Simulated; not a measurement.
# Al₂H₂ (singlet): wave-function methods side by side at distance Al1–H3 = 3.065 Å, 6-31G

Aim: climb from Hartree-Fock through coupled cluster and multireference methods for Al₂H₂ (singlet) at one geometry and basis, and see what each rung misses.

Computed with an electronic-structure code, Gaussian basis. Level: 6-31G, core rule «outside noble gas», up to 10 orbitals frozen.

To be run: UHF; CCSD(T) on RHF; CCSD(T) on UHF; BCCD(T) on RHF; CISD; CCSDT(Q) on RHF; CCSDT(Q) on UHF; CCSDTQ on RHF; CASSCF and MRCISD+Q, 2 electrons in 2 orbitals; CASSCF and NEVPT2, 2 electrons in 2 orbitals; CASSCF and MRCISD+Q, 8 electrons in 10 orbitals; CASSCF and NEVPT2, 8 electrons in 10 orbitals; Full CI.

20 further runs of the same task are left out: 13 that didn't finish, 7 set aside as unsound or not needed.

## 1. The geometry

The geometry derives from a PBE0/def2-TZVP stationary point (not a proven minimum). One bond is set to the value named and the two fragments are kept rigid.

4 atoms, charge 0, spin multiplicity 1.

Atoms are counted from 1 here; the program's logs count them from 0.

Bond lengths: Al1–Al2 2.635 Å, Al2–H4 1.622 Å. Angles: Al1–Al2–H4 120.2°.

In the tables R marks a restricted determinant and U an unrestricted one; 'valence' is the active space of 8 electrons in 10 orbitals; 'pair' is the active space of 2 electrons in 2 orbitals; energies count from the table's Hartree-Fock row.

## 2. UHF

Contents of in.yaml:

```yaml
crystal:
  periodic: [false, false, false]
  atoms:
    - {symbol: Al, position_ang: [0.000000, -0.174276, 1.292793]}
    - {symbol: Al, position_ang: [0.000000, 0.132732, -1.323985]}
    - {symbol: H, position_ang: [0.000000, 2.276749, 3.133093]}
    - {symbol: H, position_ang: [0.000000, -1.164670, -2.298112]}
basis:
  gaussian: {orbitals: 6-31G}
magnetization: {spin_polarized: true, initial_magnetization: 0}
hamiltonian: {xc: hf}
output: {orbitals: {seedname: orbitals}}
```

Run with:

```bash
$ dft run in.yaml --threads 1 --pin off --events-out ev --progress --plain --max-ram 2393MiB
```

Standard output:

```text
Functional definition: HF
  name "HF"
  cite "Fock, Z. Phys. 61, 126 (1930) doi:10.1007/BF01340294"
  parent pbe
  exchange = exact_x
  correlation = 0
340 factors; integrals over basis functions are off by at most 2.0e-4 eV
mean field evaluation 1: about -13189.0225 eV, gradient 8.7e0 eV
mean field evaluation 2: about -13189.0228 eV, gradient 8.7e0 eV
mean field evaluation 4: about -13190.7222 eV, gradient 7.8e-1 eV
mean field evaluation 8: about -13190.7424 eV, gradient 1.6e-3 eV
mean field evaluation 16: about -13190.7600 eV, gradient 1.5e-1 eV
mean field evaluation 32: about -13191.7572 eV, gradient 1.7e-1 eV
mean field evaluation 64: about -13191.7264 eV, gradient 6.5e-2 eV
mean field evaluation 96: about -13192.0337 eV, gradient 2.3e-1 eV
mean field evaluation 128: about -13192.0641 eV, gradient 3.0e-1 eV
mean field evaluation 160: about -13190.9525 eV, gradient 4.2e-1 eV
mean field evaluation 192: about -13191.7577 eV, gradient 7.6e-2 eV
mean field evaluation 224: about -13185.2784 eV, gradient 7.4e0 eV
mean field evaluation 256: about -13189.9764 eV, gradient 4.8e0 eV
mean field evaluation 288: about -13190.5838 eV, gradient 2.9e0 eV
mean field -13192.07451759 eV, -484.7997966121 hartree, gradient 6.0e-6 eV, S^2 1.207288; 10 other end points of the search recorded, 0 dependent functions left out
reference -13192.07451759 eV, -484.7997966121 hartree; 14, 14 occupied and 16, 16 virtual orbitals, 340 factors
Total energy: -13192.07451759 eV, -484.7997966121 hartree
```

Wall time 0.99 s (1 thread of Arm Neoverse V1, shared host).

From the report: ⟨S²⟩ of the determinant 1.207 (pure singlet: 0.00). The determinant is far from a pure spin state, so its energy mixes those of several spin states (harmless only where they are near-degenerate, as at dissociation).

The unrestricted solution breaks the spin symmetry, so the restricted determinant is unstable here.

## 3. CCSD(T) on RHF

in.yaml, as its differences from that of step 2:

```diff
@@ -9,4 +9,3 @@
   gaussian: {orbitals: 6-31G}
-magnetization: {spin_polarized: true, initial_magnetization: 0}
-hamiltonian: {xc: hf}
-output: {orbitals: {seedname: orbitals}}
+magnetization: {spin_polarized: false}
+correlation: {method: ccsd_t, electrons: outside_noble_gas}
```

Same command.

Standard output, shortened:

```text
Functional definition: HF
  name "HF"
  cite "Fock, Z. Phys. 61, 126 (1930) doi:10.1007/BF01340294"
  parent pbe
[...]
340 factors; integrals over basis functions are off by at most 2.0e-4 eV
[...]
mean field -13190.74244780 eV, -484.7508439503 hartree, gradient 4.8e-6 eV, S^2 0.000000; 7 other end points of the search recorded, 0 dependent functions left out; unrestricted orbitals would lower it
[...]
determinant -13190.74244780 eV, -484.7508439503 hartree, with singles and doubles -13194.35886548 eV, -484.8837448489 hartree
determinant -13187.20733362 eV, -484.6209309005 hartree, with singles and doubles -13191.82694872 eV, -484.7906986240 hartree
[...]
unrestricted determinant -13192.07451759 eV, -484.7997966121 hartree, S^2 1.2073
10 core orbitals not correlated: weight in the atoms' cores, before any rotation towards them, 1.000 or more for the frozen orbitals, at most 0.000 for the correlated occupied ones
reference -13190.74244780 eV, -484.7508439503 hartree; 4, 4 occupied and 16, 16 virtual orbitals, 340 factors
second order -2.23652320 eV of doubles, -0.00000000 eV of singles
cycle   1  -3.61556639 eV  change    8.5e-4 eV  update   5.6e-3
[...]
cycle  11  -3.61730090 eV  change   -6.9e-6 eV  update   5.3e-6
perturbative correction -0.15556869 eV, -0.0057170438 hartree
Total energy: -13194.51531738 eV, -484.8894943501 hartree
```

Wall time 1.8 s (1 thread of Arm Neoverse V1, shared host).

From the report: correlation -3.7729 eV; T1 0.065; largest double amplitude 0.23.

## 4. CCSD(T) on UHF

in.yaml, as its differences from that of step 3:

```diff
@@ -9,3 +9,3 @@
   gaussian: {orbitals: 6-31G}
-magnetization: {spin_polarized: false}
+magnetization: {spin_polarized: true, initial_magnetization: 0}
 correlation: {method: ccsd_t, electrons: outside_noble_gas}
```

Launched as before.

Standard output, shortened:

```text
Functional definition: HF
  name "HF"
  cite "Fock, Z. Phys. 61, 126 (1930) doi:10.1007/BF01340294"
  parent pbe
[...]
340 factors; integrals over basis functions are off by at most 2.0e-4 eV
[...]
mean field -13192.07451759 eV, -484.7997966121 hartree, gradient 2.4e-6 eV, S^2 1.207288; 39 other end points of the search recorded, 0 dependent functions left out
determinant -13192.07451759 eV, -484.7997966121 hartree, with singles and doubles -13194.22069296 eV, -484.8786671024 hartree
determinant -13191.85070758 eV, -484.7915717459 hartree, with singles and doubles -13193.95777992 eV, -484.8690052261 hartree
determinant -13191.76053498 eV, -484.7882579639 hartree, with singles and doubles -13194.19838467 eV, -484.8778472878 hartree
determinant -13191.67447428 eV, -484.7850952916 hartree, with singles and doubles -13193.93149652 eV, -484.8680393291 hartree
[...]
determinant -13191.54625635 eV, -484.7803833695 hartree, with singles and doubles -13194.02047398 eV, -484.8713091903 hartree
determinant -13190.93940964 eV, -484.7580821646 hartree, with singles and doubles -13194.27297531 eV, -484.8805884430 hartree
determinant -13190.74244780 eV, -484.7508439503 hartree, with singles and doubles -13194.35951745 eV, -484.8837688081 hartree
10 core orbitals not correlated: weight in the atoms' cores, before any rotation towards them, 1.000 or more for the frozen orbitals, at most 0.000 for the correlated occupied ones
reference -13192.07451759 eV, -484.7997966121 hartree; 4, 4 occupied and 16, 16 virtual orbitals, 340 factors
second order -1.27891338 eV of doubles, -0.00000000 eV of singles
cycle   1  -2.24970736 eV  change   -2.3e-6 eV  update   4.0e-6
perturbative correction -0.09384108 eV, -0.0034485961 hartree
WARN: the results are in doubt because among natural orbitals full CI differs from the method by -0.090 eV
Total energy: -13194.41806603 eV, -484.8859204287 hartree
In doubt: among natural orbitals full CI differs from the method by -0.090 eV
```

Run time: 5.5 s. Hardware: 1 thread of Arm Neoverse V1, shared host.

From the report: ⟨S²⟩ of the determinant 1.207 (pure singlet: 0.00); correlation -2.3435 eV; T1 0.094; largest double amplitude 0.20. The determinant is far from a pure spin state, so its energy mixes those of several spin states (harmless only where they are near-degenerate, as at dissociation). The program marks this result as in doubt; its last lines say why.

## 5. BCCD(T) on RHF

in.yaml, as its differences from that of step 4:

```diff
@@ -9,3 +9,3 @@
   gaussian: {orbitals: 6-31G}
-magnetization: {spin_polarized: true, initial_magnetization: 0}
-correlation: {method: ccsd_t, electrons: outside_noble_gas}
+magnetization: {spin_polarized: false}
+correlation: {method: bccd_t, electrons: outside_noble_gas}
```

Same command.

Standard output, shortened:

```text
Functional definition: HF
  name "HF"
  cite "Fock, Z. Phys. 61, 126 (1930) doi:10.1007/BF01340294"
  parent pbe
[...]
340 factors; integrals over basis functions are off by at most 2.0e-4 eV
[...]
mean field -13190.74244780 eV, -484.7508439503 hartree, gradient 4.8e-6 eV, S^2 0.000000; 7 other end points of the search recorded, 0 dependent functions left out; unrestricted orbitals would lower it
[...]
determinant -13190.74244780 eV, -484.7508439503 hartree, with singles and doubles -13194.35886548 eV, -484.8837448489 hartree
determinant -13187.20733362 eV, -484.6209309005 hartree, with singles and doubles -13191.82694872 eV, -484.7906986240 hartree
[...]
unrestricted determinant -13192.07451759 eV, -484.7997966121 hartree, S^2 1.2073
10 core orbitals not correlated: weight in the atoms' cores, before any rotation towards them, 1.000 or more for the frozen orbitals, at most 0.000 for the correlated occupied ones
reference -13190.74244780 eV, -484.7508439503 hartree; 4, 4 occupied and 16, 16 virtual orbitals, 340 factors
second order -2.23652320 eV of doubles, -0.00000000 eV of singles
cycle   1  -3.63706766 eV  change   -2.1e-2 eV  update   7.8e-2
[...]
cycle  14  -3.60662475 eV  change   -2.8e-6 eV  update   6.4e-6
perturbative correction -0.15766702 eV, -0.0057941562 hartree
Total energy: -13194.50673957 eV, -484.8891791213 hartree
```

Run time: 1.7 s. Hardware: 1 thread of Arm Neoverse V1, shared host.

From the report: correlation -3.7643 eV; largest double amplitude 0.27.

## 6. CISD

in.yaml, as its differences from that of step 5:

```diff
@@ -9,3 +9,2 @@
   gaussian: {orbitals: 6-31G}
-magnetization: {spin_polarized: false}
-correlation: {method: bccd_t, electrons: outside_noble_gas}
+correlation: {active_space: {ras: {orbitals: [4, 0, 16], electrons: 8, max_holes: 2, max_particles: 2}, fixed_orbitals: true}}
```

Same command.

Standard output:

```text
Functional definition: HF
  name "HF"
  cite "Fock, Z. Phys. 61, 126 (1930) doi:10.1007/BF01340294"
  parent pbe
  exchange = exact_x
  correlation = 0
340 factors; integrals over basis functions are off by at most 2.0e-4 eV
mean field evaluation 1: about -13189.0225 eV, gradient 1.2e1 eV
mean field evaluation 2: about -13189.0228 eV, gradient 1.2e1 eV
mean field evaluation 4: about -13190.7222 eV, gradient 1.1e0 eV
mean field evaluation 8: about -13190.7424 eV, gradient 2.1e-3 eV
mean field evaluation 16: about -13187.2073 eV, gradient 5.0e-4 eV
mean field evaluation 32: about -13186.2680 eV, gradient 8.0e0 eV
mean field evaluation 64: about -13187.2164 eV, gradient 6.2e-2 eV
mean field evaluation 96: about -13190.7424 eV, gradient 4.8e-6 eV
mean field -13190.74244780 eV, -484.7508439503 hartree, gradient 4.8e-6 eV, S^2 0.000000; 7 other end points of the search recorded, 0 dependent functions left out
reference -13190.74244780 eV, -484.7508439503 hartree; 14, 14 occupied and 16, 16 virtual orbitals, 340 factors
state -13193.91042591 eV, -484.8672649985 hartree
Total energy: -13193.91042591 eV, -484.8672649985 hartree
```

Wall time 0.66 s (1 thread of Arm Neoverse V1, shared host).

From the report: 3,521 determinants.

## 7. CCSDT(Q) on RHF

in.yaml, as its differences from that of step 6:

```diff
@@ -9,2 +9,3 @@
   gaussian: {orbitals: 6-31G}
-correlation: {active_space: {ras: {orbitals: [4, 0, 16], electrons: 8, max_holes: 2, max_particles: 2}, fixed_orbitals: true}}
+magnetization: {spin_polarized: false}
+correlation: {method: ccsdt_q, electrons: outside_noble_gas}
```

Launched as before.

Standard output, shortened:

```text
Functional definition: HF
  name "HF"
  cite "Fock, Z. Phys. 61, 126 (1930) doi:10.1007/BF01340294"
  parent pbe
[...]
605 factors; integrals over basis functions are off by at most 1.9e-7 eV
[...]
mean field -13190.74244961 eV, -484.7508440169 hartree, gradient 4.7e-6 eV, S^2 0.000000; 7 other end points of the search recorded, 0 dependent functions left out; unrestricted orbitals would lower it
[...]
determinant -13190.74244961 eV, -484.7508440169 hartree, with singles and doubles -13194.35887574 eV, -484.8837452259 hartree
determinant -13187.20738452 eV, -484.6209327709 hartree, with singles and doubles -13191.82705908 eV, -484.7907026796 hartree
unrestricted determinant -13192.07458217 eV, -484.7997989856 hartree, S^2 1.2073
10 core orbitals not correlated: weight in the atoms' cores, before any rotation towards them, 1.000 or more for the frozen orbitals, at most 0.000 for the correlated occupied ones
reference -13190.74244961 eV, -484.7508440169 hartree; 4, 4 occupied and 16, 16 virtual orbitals, 605 factors
second order -2.23659349 eV of doubles, -0.00000000 eV of singles
cycle   1  -2.91531577 eV  change   -6.8e-1 eV  update   1.5e-1
[...]
cycle  25  -3.80899577 eV  change    1.9e-7 eV  update   3.9e-7
perturbative correction -0.01292316 eV, -0.0004749173 hartree
Total energy: -13194.56436854 eV, -484.8912969470 hartree
```

It took 2.6 s on 1 thread of Arm Neoverse V1, shared host.

From the report: correlation -3.8219 eV; T1 0.073; largest double amplitude 0.28.

## 8. CCSDT(Q) on UHF

in.yaml, as its differences from that of step 7:

```diff
@@ -9,3 +9,3 @@
   gaussian: {orbitals: 6-31G}
-magnetization: {spin_polarized: false}
+magnetization: {spin_polarized: true, initial_magnetization: 0}
 correlation: {method: ccsdt_q, electrons: outside_noble_gas}
```

The command is unchanged.

Standard output, shortened:

```text
Functional definition: HF
  name "HF"
  cite "Fock, Z. Phys. 61, 126 (1930) doi:10.1007/BF01340294"
  parent pbe
[...]
605 factors; integrals over basis functions are off by at most 1.9e-7 eV
[...]
mean field -13192.07458218 eV, -484.7997989857 hartree, gradient 2.6e-6 eV, S^2 1.207293; 39 other end points of the search recorded, 0 dependent functions left out
determinant -13192.07458218 eV, -484.7997989857 hartree, with singles and doubles -13194.22073741 eV, -484.8786687357 hartree
determinant -13191.85078614 eV, -484.7915746331 hartree, with singles and doubles -13193.95785183 eV, -484.8690078688 hartree
determinant -13191.76059810 eV, -484.7882602837 hartree, with singles and doubles -13194.19842523 eV, -484.8778487781 hartree
determinant -13191.67458647 eV, -484.7850994145 hartree, with singles and doubles -13193.93157617 eV, -484.8680422561 hartree
[...]
determinant -13191.54633386 eV, -484.7803862183 hartree, with singles and doubles -13194.02055442 eV, -484.8713121467 hartree
determinant -13190.93941914 eV, -484.7580825137 hartree, with singles and doubles -13194.27297668 eV, -484.8805884934 hartree
determinant -13190.74244961 eV, -484.7508440169 hartree, with singles and doubles -13194.35952815 eV, -484.8837692013 hartree
10 core orbitals not correlated: weight in the atoms' cores, before any rotation towards them, 1.000 or more for the frozen orbitals, at most 0.000 for the correlated occupied ones
reference -13192.07458218 eV, -484.7997989857 hartree; 4, 4 occupied and 16, 16 virtual orbitals, 605 factors
second order -1.27893164 eV of doubles, -0.00000000 eV of singles
cycle   1  -1.68184360 eV  change   -4.0e-1 eV  update   8.7e-2
[...]
cycle  46  -2.45947136 eV  change   -1.6e-8 eV  update   1.6e-7
perturbative correction -0.02328921 eV, -0.0008558628 hartree
Total energy: -13194.55734275 eV, -484.8910387539 hartree
```

Wall time 10 s (1 thread of Arm Neoverse V1, shared host).

From the report: ⟨S²⟩ of the determinant 1.207 (pure singlet: 0.00); correlation -2.4828 eV; T1 0.135; largest double amplitude 0.38. The determinant is far from a pure spin state, so its energy mixes those of several spin states (harmless only where they are near-degenerate, as at dissociation).

## 9. CCSDTQ on RHF

in.yaml, as its differences from that of step 8:

```diff
@@ -9,3 +9,3 @@
   gaussian: {orbitals: 6-31G}
-magnetization: {spin_polarized: true, initial_magnetization: 0}
-correlation: {method: ccsdt_q, electrons: outside_noble_gas}
+magnetization: {spin_polarized: false}
+correlation: {method: ccsdtq, electrons: outside_noble_gas}
```

The command is unchanged.

Standard output, shortened:

```text
Functional definition: HF
  name "HF"
  cite "Fock, Z. Phys. 61, 126 (1930) doi:10.1007/BF01340294"
  parent pbe
[...]
605 factors; integrals over basis functions are off by at most 1.9e-7 eV
[...]
mean field -13190.74244961 eV, -484.7508440169 hartree, gradient 4.7e-6 eV, S^2 0.000000; 7 other end points of the search recorded, 0 dependent functions left out; unrestricted orbitals would lower it
[...]
determinant -13190.74244961 eV, -484.7508440169 hartree, with singles and doubles -13194.35887574 eV, -484.8837452259 hartree
determinant -13187.20738452 eV, -484.6209327709 hartree, with singles and doubles -13191.82705908 eV, -484.7907026796 hartree
unrestricted determinant -13192.07458217 eV, -484.7997989856 hartree, S^2 1.2073
10 core orbitals not correlated: weight in the atoms' cores, before any rotation towards them, 1.000 or more for the frozen orbitals, at most 0.000 for the correlated occupied ones
reference -13190.74244961 eV, -484.7508440169 hartree; 4, 4 occupied and 16, 16 virtual orbitals, 605 factors
second order -2.23659349 eV of doubles, -0.00000000 eV of singles
cycle   1  -2.91531517 eV  change   -6.8e-1 eV  update   1.5e-1
[...]
cycle  26  -3.82248929 eV  change    5.5e-7 eV  update   8.9e-7
Total energy: -13194.56493891 eV, -484.8913179075 hartree
```

Wall time 13 s (1 thread of Arm Neoverse V1, shared host).

From the report: correlation -3.8225 eV; T1 0.074; largest double amplitude 0.29.

## 10. CASSCF and MRCISD+Q, 2 electrons in 2 orbitals

in.yaml, as its differences from that of step 9:

```diff
@@ -9,3 +9,2 @@
   gaussian: {orbitals: 6-31G}
-magnetization: {spin_polarized: false}
-correlation: {method: ccsdtq, electrons: outside_noble_gas}
+correlation: {method: fic_mrcisd_q, electrons: outside_noble_gas, active_space: {window: {electrons: 2, orbitals: 2}}}
```

Launched as before.

Standard output, shortened:

```text
Functional definition: HF
  name "HF"
  cite "Fock, Z. Phys. 61, 126 (1930) doi:10.1007/BF01340294"
  parent pbe
[...]
340 factors; integrals over basis functions are off by at most 2.0e-4 eV
[...]
mean field -13190.74244780 eV, -484.7508439503 hartree, gradient 4.8e-6 eV, S^2 0.000000; 7 other end points of the search recorded, 0 dependent functions left out; unrestricted orbitals would lower it
reference -13190.74244780 eV, -484.7508439503 hartree; 14, 14 occupied and 16, 16 virtual orbitals, 340 factors
state -13192.13403197 eV, -484.8019837251 hartree
contracted CI cycle   1: correlation 0.00000000 eV, 0.0000000000 hartree, residual 7.44e0 eV
contracted CI cycle   2: correlation -2.05508121 eV, -0.0755228415 hartree, residual 1.57e0 eV
contracted CI cycle   3: correlation -2.17764854 eV, -0.0800271078 hartree, residual 6.42e-1 eV
contracted CI cycle   4: correlation -2.19549196 eV, -0.0806828416 hartree, residual 3.04e-1 eV
[...]
contracted CI cycle   8: correlation -2.71865314 eV, -0.0999086601 hartree, residual 2.88e-2 eV
contracted CI cycle   9: correlation -2.71869170 eV, -0.0999100771 hartree, residual 1.24e-2 eV
contracted CI cycle  10: correlation -2.71869856 eV, -0.0999103292 hartree, residual 4.93e-3 eV
contracted CI cycle  11: correlation -2.71869969 eV, -0.0999103708 hartree, residual 2.07e-3 eV
contracted CI cycle  12: correlation -2.71869988 eV, -0.0999103778 hartree, residual 8.13e-4 eV
state -13191.35797714 eV, -484.7734642363 hartree; corrected -13194.65982500 eV, -484.8948049070 hartree
state -13191.06231591 eV, -484.7625988864 hartree; corrected -13194.70390663 eV, -484.8964248770 hartree
the orbitals are reached from a further start. From the first start the search ends at -13192.13402749 eV, -484.8019835608 hartree
WARN: the results are in doubt because another end's mean lies 1.072 eV lower, and its corrected mean 0.084 eV higher
Total energy: -13194.70390663 eV, -484.8964248770 hartree
In doubt: another end's mean lies 1.072 eV lower, and its corrected mean 0.084 eV higher
```

Run time: 1.4 s. Hardware: 1 thread of Arm Neoverse V1, shared host.

From the report: 2 determinants; active occupations 1.95, 0.05. The program marks this result as in doubt; its last lines say why.

## 11. CASSCF and NEVPT2, 2 electrons in 2 orbitals

in.yaml, as its differences from that of step 10:

```diff
@@ -9,2 +9,2 @@
   gaussian: {orbitals: 6-31G}
-correlation: {method: fic_mrcisd_q, electrons: outside_noble_gas, active_space: {window: {electrons: 2, orbitals: 2}}}
+correlation: {method: sc_nevpt2, electrons: outside_noble_gas, active_space: {window: {electrons: 2, orbitals: 2}}}
```

The command is unchanged.

Standard output, shortened:

```text
Functional definition: HF
  name "HF"
  cite "Fock, Z. Phys. 61, 126 (1930) doi:10.1007/BF01340294"
  parent pbe
[...]
340 factors; integrals over basis functions are off by at most 2.0e-4 eV
[...]
mean field -13190.74244780 eV, -484.7508439503 hartree, gradient 4.8e-6 eV, S^2 0.000000; 7 other end points of the search recorded, 0 dependent functions left out; unrestricted orbitals would lower it
reference -13190.74244780 eV, -484.7508439503 hartree; 14, 14 occupied and 16, 16 virtual orbitals, 340 factors
state -13192.13403197 eV, -484.8019837251 hartree
state -13192.13403197 eV, -484.8019837251 hartree; corrected -13193.69099209 eV, -484.8592009543 hartree
state -13191.06231591 eV, -484.7625988864 hartree
state -13191.06231591 eV, -484.7625988864 hartree; corrected -13192.96366486 eV, -484.8324721716 hartree
state -13192.13403197 eV, -484.8019837251 hartree; corrected -13193.69099209 eV, -484.8592009543 hartree
state -13191.35797714 eV, -484.7734642363 hartree
state -13191.35797714 eV, -484.7734642363 hartree; corrected -13193.15097082 eV, -484.8393555389 hartree
state -13192.13403197 eV, -484.8019837251 hartree; corrected -13193.69099209 eV, -484.8592009543 hartree
Total energy: -13193.69099209 eV, -484.8592009543 hartree
```

Run time: 1.1 s. Hardware: 1 thread of Arm Neoverse V1, shared host.

From the report: 4 determinants; active occupations 1.66, 0.34.

(Part 1 of 2 ends here.)
